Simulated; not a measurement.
Results of PBE (plane waves, PAW) for chalcopyrite AgAlSe₂.

Settings: plane-wave cutoff 520 eV, 8×8×8 k mesh, Fermi–Dirac smearing 0.01 eV, no spin polarisation, scalar-relativistic PAW data made under PBE.

Properties against volume:

Shape and atoms are relaxed at each volume.

```
V (Å³/atom)  P (GPa)  direct gap at Γ (eV)   c (Å)  a (Å)
-----------  -------  --------------------  ------  -----
24.255          2.37                 1.223  10.940  5.956
24.760          1.12                 1.162  11.037  5.991
25.265         -0.01                 1.104  11.122  6.029
25.771         -1.00                 1.050  11.209  6.065
26.276         -1.88                 1.001  11.292  6.102
```

A straight line through the gaps at Γ against ln V gives a volume deformation potential dE_g(Γ)/d ln V of -2.8 eV: the gap at Γ widens under compression.

Measured, for comparison: band gap 2.55 eV (temperature not stated, not corrected to a static lattice, direct or pseudo-direct at Γ; as tabulated in Ghosh et al. (2024), arXiv:2401.16805).

Note: the volume lies 6 % above that of the published cell.

Spin–orbit coupling is not included.
